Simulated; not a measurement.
# CH₃B (triplet): one geometry, many settings at distance B1–C2 = 1.217 Å

What do other methods and options give for CH₃B (triplet) at this geometry, and how long do they take?

Program: an electronic-structure code, Gaussian basis. Level of theory: the settings change from run to run. These are calculated values, not measurements.

21 further runs of the same task are left out: 18 that didn't finish, 3 set aside as unsound or not needed.

## 1. What is computed

The geometry derives from a PBE0/def2-TZVP stationary point (not a proven minimum). One bond is set to the value named and the two fragments are kept rigid.

5 atoms, charge 0, spin multiplicity 3.

Atoms are counted from 1 here; the program's logs count them from 0.

Bond lengths: B1–C2 1.217 Å, B1–H3 1.194 Å, C2–H4 1.092 Å, C2–H5 1.087 Å. Angles: C2–B1–H3 128.3°, B1–C2–H4 123.5°, B1–C2–H5 123.0°, H4–C2–H5 113.6°.

## 2. HF/cc-pVDZ

in.yaml

```yaml
crystal:
  periodic: [false, false, false]
  atoms:
    - {symbol: B, position_ang: [0.000000, -0.141833, 0.664211]}
    - {symbol: C, position_ang: [0.000000, 0.048026, -0.537888]}
    - {symbol: H, position_ang: [0.000000, 0.668675, 1.540481]}
    - {symbol: H, position_ang: [0.000000, 1.041325, -0.990574]}
    - {symbol: H, position_ang: [0.000000, -0.761002, -1.264598]}
basis:
  gaussian: {orbitals: cc-pVDZ, fitting: {mean_field: def2-universal-jkfit}}
magnetization: {spin_polarized: true, initial_magnetization: 2}
hamiltonian: {xc: hf}
accuracy: high
scf: {lower_state_search: off}
output: {orbitals: {seedname: orbitals}}
```

Run with:

```
$ dft run in.yaml --threads 1 --pin off --events-out ev --progress --plain --max-ram 2393MiB
```

The program printed:

```text
Functional definition: HF
  name "HF"
  cite "Fock, Z. Phys. 61, 126 (1930) doi:10.1007/BF01340294"
  parent pbe
  exchange = exact_x
  correlation = 0
these checks for a lower state are left out or cut short: stability, starts, cluster_reference, orbital_swaps, neighbouring_geometries, increment
204 factors; integrals over basis functions are off by at most 2.6e-1 eV
mean field evaluation 1: about -1742.8126 eV, gradient 1.3e1 eV
mean field evaluation 2: about -1744.0261 eV, gradient 3.9e0 eV
mean field evaluation 4: about -1744.2098 eV, gradient 5.1e-1 eV
mean field evaluation 8: about -1744.2154 eV, gradient 2.1e-8 eV
mean field -1744.21537568 eV, -64.0987327847 hartree, gradient 2.1e-8 eV, S^2 2.006163; 0 other end points of the search recorded, 0 dependent functions left out
reference -1744.21537568 eV, -64.0987327847 hartree; 8, 6 occupied and 35, 37 virtual orbitals, 204 factors
Total energy: -1744.21537568 eV, -64.0987327847 hartree
Checks for a lower state left out: stability, starts, cluster_reference, orbital_swaps, neighbouring_geometries, increment
```

It took 0.09 s on 1 thread of Arm Neoverse V2, shared host.

From the report: ⟨S²⟩ of the determinant 2.006 (pure triplet: 2.00).

## 3. HF/def2-mTZVP

in.yaml: that of step 2 with these lines changed.

```diff
@@ -9,7 +9,6 @@
 basis:
-  gaussian: {orbitals: cc-pVDZ, fitting: {mean_field: def2-universal-jkfit}}
-magnetization: {spin_polarized: true, initial_magnetization: 2}
+  gaussian: {orbitals: def2-mTZVP}
+magnetization: {spin_polarized: false, initial_magnetization: 2}
 hamiltonian: {xc: hf}
-accuracy: high
-scf: {lower_state_search: off}
+scf: {lower_state_search: full}
 output: {orbitals: {seedname: orbitals}}
```

Launched as before.

The program printed:

```text
Functional definition: HF
  name "HF"
  cite "Fock, Z. Phys. 61, 126 (1930) doi:10.1007/BF01340294"
  parent pbe
  exchange = exact_x
  correlation = 0
460 factors; integrals over basis functions are off by at most 1.1e-3 eV
mean field evaluation 1: about -1742.9808 eV, gradient 2.1e1 eV
mean field evaluation 2: about -1742.9833 eV, gradient 2.1e1 eV
mean field evaluation 4: about -1744.5504 eV, gradient 2.0e0 eV
mean field evaluation 8: about -1744.5720 eV, gradient 7.5e-2 eV
mean field evaluation 16: about -1633.1970 eV, gradient 1.8e2 eV
mean field evaluation 32: about -1744.5694 eV, gradient 8.8e-2 eV
mean field evaluation 64: about -1744.5551 eV, gradient 1.2e0 eV
mean field -1744.57203639 eV, -64.1118398239 hartree, gradient 1.7e-5 eV, S^2 2.000000; 5 other end points of the search recorded, 0 dependent functions left out
reference -1744.57203639 eV, -64.1118398239 hartree; 8, 6 occupied and 39, 41 virtual orbitals, 460 factors
Total energy: -1744.57203639 eV, -64.1118398239 hartree
```

It took 0.39 s on 1 thread of Arm Neoverse V2, shared host.

## 4. CASCI(2,7)/STO-3G

in.yaml: that of step 3 with these lines changed.

```diff
@@ -9,6 +9,6 @@
 basis:
-  gaussian: {orbitals: def2-mTZVP}
+  gaussian: {orbitals: STO-3G}
 magnetization: {spin_polarized: false, initial_magnetization: 2}
-hamiltonian: {xc: hf}
+correlation: {active_space: {window: {electrons: 2, orbitals: 7}, fixed_orbitals: true, states: [{multiplicity: 3, weights: [1, 1, 0.5]}], root: 2}}
 scf: {lower_state_search: full}
-output: {orbitals: {seedname: orbitals}}
+output: {forces: true}
```

Launched as before.

The program printed, shortened:

```text
Functional definition: HF
  name "HF"
  cite "Fock, Z. Phys. 61, 126 (1930) doi:10.1007/BF01340294"
  parent pbe
[...]
209 factors; integrals over basis functions are off by at most 2.4e-8 eV
[...]
mean field -1721.79549824 eV, -63.2748174854 hartree, gradient 7.0e-6 eV, S^2 2.000000; 5 other end points of the search recorded, 0 dependent functions left out
reference -1721.79549824 eV, -63.2748174854 hartree; 8, 6 occupied and 5, 7 virtual orbitals, 209 factors
state -1721.82445866 eV, -63.2758817611 hartree
state -1716.41994391 eV, -63.0772695076 hartree
state -1709.85136975 eV, -62.8358788593 hartree
[...]
Total energy: -1709.85136975 eV, -62.8358788593 hartree
Atom 0 at     0.000000    -0.141833     0.664211 Å, force    -0.000000    -4.894738    35.725024 eV/Å
Atom 1 at     0.000000     0.048026    -0.537888 Å, force     0.000000     5.178372   -31.098998 eV/Å
Atom 2 at     0.000000     0.668675     1.540481 Å, force     0.000000    -0.854864    -1.003641 eV/Å
Atom 3 at     0.000000     1.041325    -0.990574 Å, force    -0.000000     0.770281    -1.880742 eV/Å
Atom 4 at     0.000000    -0.761002    -1.264598 Å, force    -0.000000    -0.199052    -1.741644 eV/Å
Dipole moment:     0.000000    -0.004511    -0.754614 e Å
```

It took 0.15 s on 1 thread of Arm Neoverse V2, shared host.

From the report: 20 determinants; active occupations (of the averaged states) 0.81, 0.59, 0.58, 0.01, 0.00, 0.00, 0.00.

## 5. MP2 on ROHF/cc-pVDZ

in.yaml: that of step 4 with these lines changed.

```diff
@@ -9,6 +9,4 @@
 basis:
-  gaussian: {orbitals: STO-3G}
+  gaussian: {orbitals: cc-pVDZ, fitting: {mean_field: def2-universal-jkfit}}
 magnetization: {spin_polarized: false, initial_magnetization: 2}
-correlation: {active_space: {window: {electrons: 2, orbitals: 7}, fixed_orbitals: true, states: [{multiplicity: 3, weights: [1, 1, 0.5]}], root: 2}}
-scf: {lower_state_search: full}
-output: {forces: true}
+correlation: {method: mp2, electrons: all}
```

Launched as before.

The program printed:

```text
Functional definition: HF
  name "HF"
  cite "Fock, Z. Phys. 61, 126 (1930) doi:10.1007/BF01340294"
  parent pbe
  exchange = exact_x
  correlation = 0
204 factors; integrals over basis functions are off by at most 2.6e-1 eV
mean field evaluation 1: about -1742.8481 eV, gradient 1.7e1 eV
mean field evaluation 2: about -1744.0013 eV, gradient 4.4e0 eV
mean field evaluation 4: about -1744.1329 eV, gradient 2.6e-1 eV
mean field evaluation 8: about -1744.1335 eV, gradient 1.7e-6 eV
mean field -1744.13346156 eV, -64.0957224964 hartree, gradient 1.7e-6 eV, S^2 2.000000; 0 other end points of the search recorded, 0 dependent functions left out
reference -1744.13346156 eV, -64.0957224964 hartree; 8, 6 occupied and 35, 37 virtual orbitals, 204 factors
second order -4.89217630 eV of doubles, -0.05568416 eV of singles
Total energy: -1749.08132203 eV, -64.2775530147 hartree
```

Wall time 0.15 s (1 thread of Arm Neoverse V2, shared host).

## 6. CISDT/STO-3G

in.yaml: that of step 5 with these lines changed.

```diff
@@ -9,4 +9,5 @@
 basis:
-  gaussian: {orbitals: cc-pVDZ, fitting: {mean_field: def2-universal-jkfit}}
+  gaussian: {orbitals: STO-3G}
 magnetization: {spin_polarized: false, initial_magnetization: 2}
-correlation: {method: mp2, electrons: all}
+correlation: {active_space: {ras: {orbitals: [4, 2, 5], electrons: 10, max_holes: 3, max_particles: 3}, fixed_orbitals: true}}
+output: {forces: true}
```

Same command.

The program printed, shortened:

```text
Functional definition: HF
  name "HF"
  cite "Fock, Z. Phys. 61, 126 (1930) doi:10.1007/BF01340294"
  parent pbe
[...]
171 factors; integrals over basis functions are off by at most 6.1e-5 eV
[...]
mean field -1721.79538638 eV, -63.2748133746 hartree, gradient 7.0e-6 eV, S^2 2.000000; 0 other end points of the search recorded, 0 dependent functions left out
reference -1721.79538638 eV, -63.2748133746 hartree; 8, 6 occupied and 5, 7 virtual orbitals, 171 factors
state -1724.05512451 eV, -63.3578572193 hartree
[...]
Total energy: -1724.05512451 eV, -63.3578572193 hartree
Atom 0 at     0.000000    -0.141833     0.664211 Å, force     0.000000    -3.207066    23.527813 eV/Å
Atom 1 at     0.000000     0.048026    -0.537888 Å, force    -0.000000     3.306974   -20.889637 eV/Å
Atom 2 at     0.000000     0.668675     1.540481 Å, force    -0.000000    -0.387535    -0.254981 eV/Å
Atom 3 at     0.000000     1.041325    -0.990574 Å, force    -0.000000     0.767899    -1.088648 eV/Å
Atom 4 at     0.000000    -0.761002    -1.264598 Å, force     0.000000    -0.480272    -1.294548 eV/Å
Dipole moment:    -0.000000     0.004174    -0.284380 e Å
```

Run time: 0.48 s. Hardware: 1 thread of Arm Neoverse V2, shared host.

From the report: 13,100 determinants.

## 7. CCSDTQ on ROHF/STO-3G

in.yaml: that of step 6 with these lines changed.

```diff
@@ -11,3 +11,4 @@
 magnetization: {spin_polarized: false, initial_magnetization: 2}
-correlation: {active_space: {ras: {orbitals: [4, 2, 5], electrons: 10, max_holes: 3, max_particles: 3}, fixed_orbitals: true}}
-output: {forces: true}
+correlation: {method: ccsdtq, electrons: outside_noble_gas}
+accuracy: high
+scf: {lower_state_search: off}
```

The command is unchanged.

The program printed, shortened:

```text
Functional definition: HF
  name "HF"
  cite "Fock, Z. Phys. 61, 126 (1930) doi:10.1007/BF01340294"
  parent pbe
[...]
209 factors; integrals over basis functions are off by at most 1.5e-8 eV
[...]
mean field -1721.79549824 eV, -63.2748174854 hartree, gradient 2.5e-8 eV, S^2 2.000000; 0 other end points of the search recorded, 0 dependent functions left out
2 core orbitals not correlated: weight in the atoms' cores, before any rotation towards them, 1.000 or more for the frozen orbitals, at most 0.000 for the correlated occupied ones
reference -1721.79549824 eV, -63.2748174854 hartree; 6, 4 occupied and 5, 7 virtual orbitals, 209 factors
second order -1.60402808 eV of doubles, -0.02367359 eV of singles
cycle   1  -2.05771072 eV  change   -4.3e-1 eV  update   5.0e-2
[...]
cycle  21  -2.32006663 eV  change  -7.5e-11 eV  update  5.4e-10
Total energy: -1724.11556486 eV, -63.3600783613 hartree
Checks for a lower state left out: stability, starts, cluster_reference, orbital_swaps, neighbouring_geometries, increment
```

It took 23 s on 1 thread of Arm Neoverse V2, shared host; peak memory 0.35 GiB.

From the report: correlation -2.3201 eV; T1 0.011; largest double amplitude 0.05.

## 8. The runs in one table

Where basis and cores are those of an earlier UCCSDT(Q)/cc-pVDZ run (-1749.9447 eV), and the state is the same kind, the miss against it is given.

```
                                           level         correlated  functions  energy (eV)  from UCCSDT(Q) (meV)    time
                                      HF/cc-pVDZ                            43   -1744.2154                5729.4  0.09 s
                                   HF/def2-mTZVP                            47   -1744.5720                        0.39 s
CASCI(2,7)/STO-3G (excited root 2 of an average)                            13   -1709.8514                        0.15 s
                             MP2 on ROHF/cc-pVDZ                all         43   -1749.0813                        0.15 s
                                    CISDT/STO-3G  outside noble gas         13   -1724.0551                        0.48 s
                           CCSDTQ on ROHF/STO-3G  outside noble gas         13   -1724.1156                          23 s
```

## 9. Results

| quantity | value |
| --- | --- |
| runs | 6 |
| quickest | HF/cc-pVDZ, 0.09 s |
| slowest | CCSDTQ on ROHF/STO-3G, 23 s |

In words: Total energies in different bases, with other cores or another treatment of relativity can't be set against each other. CCSDTQ on ROHF/STO-3G took 256 times as long as HF/cc-pVDZ; the jobs differ in more than the method. Hartree-Fock, CASSCF and CASCI lack dynamic correlation by design.
